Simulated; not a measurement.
**AlH2 (doublet): correlated methods under varied settings**

Aim: run AlH2 (doublet) at one geometry under a spread of methods and options, and see what each costs and gives.

The runs use an electronic-structure code, Gaussian basis; the settings change from run to run.

18 further runs of the same task are left out: 6 that didn't finish, 12 set aside as unsound or not needed.

### Step 1. What is computed

The geometry is a PBE0/def2-TZVPD stationary point (not a proven minimum) of the parent state, kept for this charge and spin.

3 atoms, charge 0, spin multiplicity 2.

Atoms are counted from 1 here; the program's logs count them from 0.

Bond lengths: Al1–H2 1.697 Å, Al1–H3 1.697 Å. Angles: H2–Al1–H3 93.2°.

### Step 2. MRCISD+Q(relaxed)(5,3)/6-31++G**

Input file in.yaml:

```yaml
crystal:
  periodic: [false, false, false]
  atoms:
    - {symbol: Al, position_ang: [0.000000, -0.081048, 0.000000]}
    - {symbol: H, position_ang: [0.000000, 1.084792, -1.232881]}
    - {symbol: H, position_ang: [0.000000, 1.084792, 1.232880]}
basis:
  gaussian: {orbitals: "6-31++G**"}
magnetization: {spin_polarized: false, initial_magnetization: 1}
correlation: {method: fic_mrcisd_q_relaxed, electrons: outside_noble_gas, active_space: {window: {electrons: 5, orbitals: 3}, states: [{multiplicity: 2, weights: [1, 1]}]}}
```

Launch:

```console
$ dft run in.yaml --threads 1 --pin off --events-out ev --progress --plain --max-ram 2393MiB
```

The program printed:

```text
Functional definition: HF
  name "HF"
  cite "Fock, Z. Phys. 61, 126 (1930) doi:10.1007/BF01340294"
  parent pbe
[...]
544 factors; integrals over basis functions are off by at most 2.4e-7 eV
[...]
mean field -6612.26436288 eV, -242.9962333820 hartree, gradient 1.5e-6 eV, S^2 0.750000; 0 other end points of the search recorded, 0 dependent functions left out
reference -6612.26436288 eV, -242.9962333820 hartree; 8, 7 occupied and 27, 28 virtual orbitals, 544 factors
state -6612.01548446 eV, -242.9870872689 hartree
state -6608.52812702 eV, -242.8589292469 hartree
contracted CI cycle   1: correlation 0.00000000 eV, 0.0000000000 hartree, residual 1.07e1 eV
contracted CI cycle   2: correlation -1.99874140 eV, -0.0734523918 hartree, residual 2.47e0 eV
contracted CI cycle   3: correlation -2.11560534 eV, -0.0777470622 hartree, residual 5.86e-1 eV
contracted CI cycle   4: correlation -2.12401204 eV, -0.0780560027 hartree, residual 1.94e-1 eV
contracted CI cycle   5: correlation -2.12489543 eV, -0.0780884667 hartree, residual 5.48e-2 eV
contracted CI cycle   6: correlation -2.12498601 eV, -0.0780917956 hartree, residual 2.04e-2 eV
contracted CI cycle   7: correlation -2.12499675 eV, -0.0780921902 hartree, residual 6.46e-3 eV
contracted CI cycle   8: correlation -2.12499776 eV, -0.0780922272 hartree, residual 1.76e-3 eV
contracted CI cycle   9: correlation -2.12499784 eV, -0.0780922303 hartree, residual 5.74e-4 eV
contracted CI cycle  10: correlation -2.12499785 eV, -0.0780922305 hartree, residual 1.81e-4 eV
state -6612.01548446 eV, -242.9870872689 hartree; corrected -6614.28548933 eV, -243.0705084091 hartree
contracted CI cycle   1: correlation 0.00000000 eV, 0.0000000000 hartree, residual 9.98e0 eV
contracted CI cycle   2: correlation -2.47709019 eV, -0.0910313853 hartree, residual 2.51e0 eV
contracted CI cycle   3: correlation -2.65670907 eV, -0.0976322576 hartree, residual 8.05e-1 eV
contracted CI cycle   4: correlation -2.68174520 eV, -0.0985523182 hartree, residual 3.72e-1 eV
contracted CI cycle   5: correlation -2.68610053 eV, -0.0987123739 hartree, residual 1.62e-1 eV
contracted CI cycle   6: correlation -2.68701897 eV, -0.0987461257 hartree, residual 6.80e-2 eV
contracted CI cycle   7: correlation -2.68716021 eV, -0.0987513162 hartree, residual 2.70e-2 eV
contracted CI cycle   8: correlation -2.68718025 eV, -0.0987520528 hartree, residual 9.29e-3 eV
contracted CI cycle   9: correlation -2.68718215 eV, -0.0987521226 hartree, residual 2.35e-3 eV
contracted CI cycle  10: correlation -2.68718228 eV, -0.0987521273 hartree, residual 7.28e-4 eV
contracted CI cycle  11: correlation -2.68718229 eV, -0.0987521278 hartree, residual 2.49e-4 eV
state -6608.52812702 eV, -242.8589292469 hartree; corrected -6611.55877045 eV, -242.9703033387 hartree
Total energy: -6612.92212989 eV, -243.0204058739 hartree
```

Run time: 0.36 s. Hardware: 1 thread of Intel Xeon 6975P-C, shared host.

From the report: 2 determinants; active occupations (of the averaged states) 2.00, 1.50, 1.50.

### Step 3. MP2 on ROHF/6-31++G**

in.yaml, as its differences from that of step 2:

```diff
@@ -9,2 +9,2 @@
 magnetization: {spin_polarized: false, initial_magnetization: 1}
-correlation: {method: fic_mrcisd_q_relaxed, electrons: outside_noble_gas, active_space: {window: {electrons: 5, orbitals: 3}, states: [{multiplicity: 2, weights: [1, 1]}]}}
+correlation: {method: mp2, electrons: outside_noble_gas}
```

Launched as before.

The program printed:

```text
Functional definition: HF
  name "HF"
  cite "Fock, Z. Phys. 61, 126 (1930) doi:10.1007/BF01340294"
  parent pbe
  exchange = exact_x
  correlation = 0
295 factors; integrals over basis functions are off by at most 7.1e-4 eV
mean field evaluation 1: about -6611.5570 eV, gradient 7.4e0 eV
mean field evaluation 2: about -6611.5598 eV, gradient 7.4e0 eV
mean field evaluation 4: about -6612.2542 eV, gradient 7.0e-1 eV
mean field evaluation 8: about -6612.2644 eV, gradient 3.7e-4 eV
mean field -6612.26435828 eV, -242.9962332132 hartree, gradient 1.1e-6 eV, S^2 0.750000; 0 other end points of the search recorded, 0 dependent functions left out
mean field evaluation 16: about -6612.2920 eV, gradient 2.4e-1 eV
5 core orbitals not correlated: weight in the atoms' cores, before any rotation towards them, 1.000 or more for the frozen orbitals, at most 0.000 for the correlated occupied ones
reference -6612.26435828 eV, -242.9962332132 hartree; 3, 2 occupied and 27, 28 virtual orbitals, 295 factors
second order -1.43732316 eV of doubles, -0.01562257 eV of singles
Total energy: -6613.71730402 eV, -243.0496279840 hartree
```

Wall time 0.15 s (1 thread of Intel Xeon 6975P-C, shared host).

### Step 4. CCSD(T) on UHF/def2-mTZVP

Input file in.yaml:

```yaml
crystal:
  periodic: [false, false, false]
  atoms:
    - {symbol: Al, position_ang: [0.000000, -0.081048, 0.000000]}
    - {symbol: H, position_ang: [0.000000, 1.084792, -1.232881]}
    - {symbol: H, position_ang: [0.000000, 1.084792, 1.232880]}
basis:
  gaussian: {orbitals: def2-mTZVP}
magnetization: {spin_polarized: true, initial_magnetization: 1}
hamiltonian: {pseudopotentials: {relativity: scalar}}
correlation: {method: ccsd_t, electrons: outside_noble_gas}
```

The command is unchanged.

The program printed, cut to the lines that bear on the results:

```text
Functional definition: HF
  name "HF"
  cite "Fock, Z. Phys. 61, 126 (1930) doi:10.1007/BF01340294"
  parent pbe
[...]
265 factors; integrals over basis functions are off by at most 4.4e-4 eV
[...]
mean field -6623.35823551 eV, -243.4039256815 hartree, gradient 2.0e-6 eV, S^2 0.755144; 2 other end points of the search recorded, 0 dependent functions left out
determinant -6623.35823551 eV, -243.4039256815 hartree, with singles and doubles -6624.88672717 eV, -243.4600967141 hartree
determinant -6620.72758431 eV, -243.3072510331 hartree, with singles and doubles -6622.60301759 eV, -243.3761719348 hartree
determinant -6620.19877447 eV, -243.2878176299 hartree, with singles and doubles -6622.17530334 eV, -243.3604537260 hartree
5 core orbitals not correlated: weight in the atoms' cores, before any rotation towards them, 1.000 or more for the frozen orbitals, at most 0.000 for the correlated occupied ones
reference -6623.35823551 eV, -243.4039256815 hartree; 3, 2 occupied and 20, 21 virtual orbitals, 265 factors
second order -1.07095684 eV of doubles, -0.00000000 eV of singles
cycle   1  -1.51958750 eV  change   -5.9e-2 eV  update   1.6e-2
[...]
cycle   9  -1.53380485 eV  change    1.8e-6 eV  update   3.5e-6
perturbative correction -0.02950904 eV, -0.0010844373 hartree
Total energy: -6624.92154940 eV, -243.4613764075 hartree
Relativity: scalar
```

It took 0.36 s on 1 thread of Intel Xeon 6975P-C, shared host.

From the report: ⟨S²⟩ of the determinant 0.755 (pure doublet: 0.75); correlation -1.5633 eV; T1 0.020; largest double amplitude 0.04.

### Step 5. NEVPT4(SD)(3,2)/6-31++G**

Input file in.yaml:

```yaml
crystal:
  periodic: [false, false, false]
  atoms:
    - {symbol: Al, position_ang: [0.000000, -0.081048, 0.000000]}
    - {symbol: H, position_ang: [0.000000, 1.084792, -1.232881]}
    - {symbol: H, position_ang: [0.000000, 1.084792, 1.232880]}
basis:
  gaussian: {orbitals: "6-31++G**"}
magnetization: {spin_polarized: false, initial_magnetization: 1}
hamiltonian: {pseudopotentials: {relativity: none}}
correlation: {method: fic_nevpt4_sd, electrons: outside_noble_gas, active_space: {window: {electrons: 3, orbitals: 2}}}
```

The command is unchanged.

The program printed:

```text
Functional definition: HF
  name "HF"
  cite "Fock, Z. Phys. 61, 126 (1930) doi:10.1007/BF01340294"
  parent pbe
  exchange = exact_x
  correlation = 0
295 factors; integrals over basis functions are off by at most 7.1e-4 eV
mean field evaluation 1: about -6611.5570 eV, gradient 7.4e0 eV
mean field evaluation 2: about -6611.5598 eV, gradient 7.4e0 eV
mean field evaluation 4: about -6612.2542 eV, gradient 7.0e-1 eV
mean field evaluation 8: about -6612.2644 eV, gradient 3.7e-4 eV
mean field -6612.26435828 eV, -242.9962332132 hartree, gradient 1.1e-6 eV, S^2 0.750000; 0 other end points of the search recorded, 0 dependent functions left out
reference -6612.26435828 eV, -242.9962332132 hartree; 8, 7 occupied and 27, 28 virtual orbitals, 295 factors
state -6612.26435828 eV, -242.9962332132 hartree
state -6612.26435828 eV, -242.9962332132 hartree; corrected -6614.14035773 eV, -243.0651749211 hartree
WARN: 1 active orbitals are nearly empty or full. The corrections depend on them more than the energy does, and are more stable in an active space without them
Total energy: -6614.14035773 eV, -243.0651749211 hartree
```

Wall time 0.27 s (1 thread of Intel Xeon 6975P-C, shared host).

From the report: 1 determinant; active occupations 2.00, 1.00. The report marks this result as in doubt.

### Step 6. CASCI(3,3)/cc-pVDZ

Input file in.yaml:

```yaml
crystal:
  periodic: [false, false, false]
  atoms:
    - {symbol: Al, position_ang: [0.000000, -0.081048, 0.000000]}
    - {symbol: H, position_ang: [0.000000, 1.084792, -1.232881]}
    - {symbol: H, position_ang: [0.000000, 1.084792, 1.232880]}
basis:
  gaussian: {orbitals: cc-pVDZ}
magnetization: {spin_polarized: false, initial_magnetization: 1}
correlation: {active_space: {window: {electrons: 3, orbitals: 3}, fixed_orbitals: true}}
```

Same command.

The program printed:

```text
Functional definition: HF
  name "HF"
  cite "Fock, Z. Phys. 61, 126 (1930) doi:10.1007/BF01340294"
  parent pbe
  exchange = exact_x
  correlation = 0
266 factors; integrals over basis functions are off by at most 1.2e-3 eV
mean field evaluation 1: about -6611.9658 eV, gradient 7.0e0 eV
mean field evaluation 2: about -6611.9672 eV, gradient 7.0e0 eV
mean field evaluation 4: about -6612.6193 eV, gradient 6.5e-1 eV
mean field evaluation 8: about -6612.6292 eV, gradient 3.2e-4 eV
mean field -6612.62917639 eV, -243.0096400315 hartree, gradient 9.1e-7 eV, S^2 0.750000; 0 other end points of the search recorded, 0 dependent functions left out
reference -6612.62917639 eV, -243.0096400315 hartree; 8, 7 occupied and 20, 21 virtual orbitals, 266 factors
state -6612.63207663 eV, -243.0097466133 hartree
Total energy: -6612.63207663 eV, -243.0097466133 hartree
```

It took 0.09 s on 1 thread of Intel Xeon 6975P-C, shared host.

From the report: 2 determinants; active occupations 2.00, 1.00, 0.00.

### Step 7. NEVPT4(SD)(3,3)/def2-SVP

Input file in.yaml:

```yaml
crystal:
  periodic: [false, false, false]
  atoms:
    - {symbol: Al, position_ang: [0.000000, -0.081048, 0.000000]}
    - {symbol: H, position_ang: [0.000000, 1.084792, -1.232881]}
    - {symbol: H, position_ang: [0.000000, 1.084792, 1.232880]}
basis:
  gaussian: {orbitals: def2-SVP, point_charges: [{charge: -0.50, position_ang: [4.333, -0.568, 0.834]}]}
magnetization: {spin_polarized: false, initial_magnetization: 1}
correlation: {method: fic_nevpt4_sd, electrons: all, active_space: {window: {electrons: 3, orbitals: 3}}}
```

Launched as before.

The program printed, cut to the lines that bear on the results:

```text
Functional definition: HF
  name "HF"
  cite "Fock, Z. Phys. 61, 126 (1930) doi:10.1007/BF01340294"
  parent pbe
[...]
264 factors; integrals over basis functions are off by at most 7.7e-4 eV
[...]
mean field -6610.60544992 eV, -242.9352694552 hartree, gradient 3.1e-6 eV, S^2 0.750000; 0 other end points of the search recorded, 0 dependent functions left out
reference -6610.60544992 eV, -242.9352694552 hartree; 8, 7 occupied and 20, 21 virtual orbitals, 264 factors
state -6611.03661920 eV, -242.9511146339 hartree
state -6611.03661920 eV, -242.9511146339 hartree; corrected -6612.82186991 eV, -243.0167213877 hartree
state -6611.03333204 eV, -242.9509938332 hartree
state -6611.03333204 eV, -242.9509938332 hartree; corrected -6612.82159156 eV, -243.0167111585 hartree
state -6611.03661920 eV, -242.9511146339 hartree; corrected -6612.82186991 eV, -243.0167213877 hartree
Total energy: -6612.82186991 eV, -243.0167213877 hartree
```

Wall time 0.3 s (1 thread of Intel Xeon 6975P-C, shared host).

From the report: 9 determinants; active occupations 1.97, 1.00, 0.03.

### Step 8. CISD/6-31++G**

Input file in.yaml:

```yaml
crystal:
  periodic: [false, false, false]
  atoms:
    - {symbol: Al, position_ang: [0.000000, -0.081048, 0.000000]}
    - {symbol: H, position_ang: [0.000000, 1.084792, -1.232881]}
    - {symbol: H, position_ang: [0.000000, 1.084792, 1.232880]}
basis:
  gaussian: {orbitals: "6-31++G**"}
magnetization: {spin_polarized: false, initial_magnetization: 1}
correlation: {active_space: {ras: {orbitals: [2, 1, 27], electrons: 5, max_holes: 2, max_particles: 2}, fixed_orbitals: true}}
accuracy: high
output: {forces: true}
```

The command is unchanged.

The program printed, cut to the lines that bear on the results:

```text
Functional definition: HF
  name "HF"
  cite "Fock, Z. Phys. 61, 126 (1930) doi:10.1007/BF01340294"
  parent pbe
[...]
613 factors; integrals over basis functions are off by at most 3.3e-9 eV
[...]
mean field -6612.26436288 eV, -242.9962333821 hartree, gradient 4.3e-9 eV, S^2 0.750000; 0 other end points of the search recorded, 0 dependent functions left out
reference -6612.26436288 eV, -242.9962333821 hartree; 8, 7 occupied and 27, 28 virtual orbitals, 613 factors
state -6614.15804890 eV, -243.0658250598 hartree
[...]
Total energy: -6614.15804890 eV, -243.0658250598 hartree
Atom 0 at     0.000000    -0.081048     0.000000 Å, force    -0.000000     2.404592    -0.000000 eV/Å
Atom 1 at     0.000000     1.084792    -1.232881 Å, force    -0.000000    -1.202296     0.155617 eV/Å
Atom 2 at     0.000000     1.084792     1.232880 Å, force    -0.000000    -1.202296    -0.155617 eV/Å
Dipole moment:    -0.000000    -0.386657     0.000000 e Å
```

Wall time 0.72 s (1 thread of Intel Xeon 6975P-C, shared host).

From the report: 2,526 determinants.

### Step 9. MRCISD+Q(relaxed)(1,2)/6-31G

Input file in.yaml:

```yaml
crystal:
  periodic: [false, false, false]
  atoms:
    - {symbol: Al, position_ang: [0.000000, -0.081048, 0.000000]}
    - {symbol: H, position_ang: [0.000000, 1.084792, -1.232881]}
    - {symbol: H, position_ang: [0.000000, 1.084792, 1.232880]}
basis:
  gaussian: {orbitals: 6-31G, point_charges: [{charge: 0.50, position_ang: [3.768, -0.189, 0.728]}]}
magnetization: {spin_polarized: false, initial_magnetization: 1}
correlation: {method: fic_mrcisd_q_relaxed, electrons: outside_noble_gas, active_space: {window: {electrons: 1, orbitals: 2}}}
```

Launched as before.

The program printed, cut to the lines that bear on the results:

```text
Functional definition: HF
  name "HF"
  cite "Fock, Z. Phys. 61, 126 (1930) doi:10.1007/BF01340294"
  parent pbe
[...]
202 factors; integrals over basis functions are off by at most 1.5e-4 eV
[...]
mean field -6611.58963448 eV, -242.9714375707 hartree, gradient 2.0e-6 eV, S^2 0.750000; 0 other end points of the search recorded, 0 dependent functions left out
reference -6611.58963448 eV, -242.9714375707 hartree; 8, 7 occupied and 9, 10 virtual orbitals, 202 factors
state -6611.58963448 eV, -242.9714375707 hartree
contracted CI cycle   1: correlation 0.00000000 eV, 0.0000000000 hartree, residual 6.72e0 eV
contracted CI cycle   2: correlation -1.22534594 eV, -0.0450306326 hartree, residual 1.24e0 eV
contracted CI cycle   3: correlation -1.28296795 eV, -0.0471482027 hartree, residual 3.30e-1 eV
contracted CI cycle   4: correlation -1.28686118 eV, -0.0472912760 hartree, residual 1.03e-1 eV
contracted CI cycle   5: correlation -1.28726095 eV, -0.0473059674 hartree, residual 4.39e-2 eV
contracted CI cycle   6: correlation -1.28732400 eV, -0.0473082843 hartree, residual 1.31e-2 eV
contracted CI cycle   7: correlation -1.28732911 eV, -0.0473084720 hartree, residual 3.66e-3 eV
contracted CI cycle   8: correlation -1.28732948 eV, -0.0473084860 hartree, residual 7.92e-4 eV
state -6611.58963448 eV, -242.9714375707 hartree; corrected -6612.94284357 eV, -243.0211670877 hartree
WARN: 1 active orbitals are nearly empty or full. The corrections depend on them more than the energy does, and are more stable in an active space without them
Total energy: -6612.94284357 eV, -243.0211670877 hartree
```

Run time: 0.18 s. Hardware: 1 thread of Intel Xeon 6975P-C, shared host.

From the report: 2 determinants; active occupations 1.00, 0.00. The report marks this result as in doubt.

### Step 10. BCCD/6-31++G**

Input file in.yaml:

```yaml
crystal:
  periodic: [false, false, false]
  atoms:
    - {symbol: Al, position_ang: [0.000000, -0.081048, 0.000000]}
    - {symbol: H, position_ang: [0.000000, 1.084792, -1.232881]}
    - {symbol: H, position_ang: [0.000000, 1.084792, 1.232880]}
basis:
  gaussian: {orbitals: "6-31++G**"}
magnetization: {spin_polarized: true, initial_magnetization: 1}
hamiltonian: {xc: {name: B3LYP}}
correlation: {method: bccd, electrons: outside_noble_gas, diis_vectors: 4}
```

The command is unchanged.

The program printed, cut to the lines that bear on the results:

```text
Functional definition: B3LYP
  name "B3LYP"
  cite "Stephens, Devlin, Chabalowski & Frisch, J. Phys. Chem. 98, 11623 (1994) doi:10.1021/j100096a001"
  cite "Becke, Phys. Rev. A 38, 3098 (1988) doi:10.1103/PhysRevA.38.3098"
  cite "Lee, Yang & Parr, Phys. Rev. B 37, 785 (1988) doi:10.1103/PhysRevB.37.785"
  cite "Vosko, Wilk & Nusair, Can. J. Phys. 58, 1200 (1980) doi:10.1139/p80-159"
[...]
295 factors; integrals over basis functions are off by at most 7.1e-4 eV
[...]
mean field -6627.53511426 eV, -243.5574231445 hartree, gradient 2.8e-6 eV, S^2 0.752414; 0 other end points of the search recorded, 0 dependent functions left out
5 core orbitals not correlated: weight in the atoms' cores, before any rotation towards them, 1.000 or more for the frozen orbitals, at most 0.000 for the correlated occupied ones
reference -6612.06566908 eV, -242.9889315195 hartree; 3, 2 occupied and 27, 28 virtual orbitals, 295 factors
second order -1.54319020 eV of doubles, -0.11210364 eV of singles
cycle   1  -1.94123752 eV  change   -2.9e-1 eV  update   4.6e-2
[...]
cycle  11  -2.07343487 eV  change    1.4e-6 eV  update   1.2e-6
Total energy: -6614.13910394 eV, -243.0651288455 hartree
```

It took 0.63 s on 1 thread of Intel Xeon 6975P-C, shared host.

From the report: ⟨S²⟩ of the determinant 0.752 (pure doublet: 0.75); correlation -2.0734 eV; largest double amplitude 0.04.

### Step 11. The runs in one table

Where basis and cores are those of an earlier FCI/6-31++G** run (-6614.2448 eV), and the state is the same kind, the miss against it is given. † marks a result that the program doubts.

```csv
level,correlated,functions,energy (eV),from FCI (meV),time
"MRCISD+Q(relaxed)(5,3)/6-31++G** (mean of several states)",outside noble gas,35,-6612.9221,,0.36 s
MP2 on ROHF/6-31++G**,outside noble gas,35,-6613.7173,527.5,0.15 s
CCSD(T) on UHF/def2-mTZVP (relativity set),outside noble gas,28,-6624.9215,,0.36 s
"NEVPT4(SD)(3,2)/6-31++G** †",outside noble gas,35,-6614.1404,,0.27 s
"CASCI(3,3)/cc-pVDZ",,28,-6612.6321,,0.09 s
"NEVPT4(SD)(3,3)/def2-SVP (beside a point charge)",all,28,-6612.8219,,0.3 s
CISD/6-31++G**,outside noble gas,35,-6614.1580,86.8,0.72 s
"MRCISD+Q(relaxed)(1,2)/6-31G (beside a point charge) †",outside noble gas,17,-6612.9428,,0.18 s
BCCD/6-31++G** (on B3LYP orbitals),outside noble gas,35,-6614.1391,105.7,0.63 s
```

### Step 12. Results

```
quantity                       value
    runs                           9
quickest  CASCI(3,3)/cc-pVDZ, 0.09 s
 slowest      CISD/6-31++G**, 0.72 s
```

What this shows: Total energies in different bases, with other cores or another treatment of relativity can't be set against each other. CISD/6-31++G** took 8 times as long as CASCI(3,3)/cc-pVDZ; the jobs differ in more than the method. Among the correlated runs with a miss given, it spans +87 to +527 meV. Cores frozen from Kohn-Sham orbitals shift the total energy.
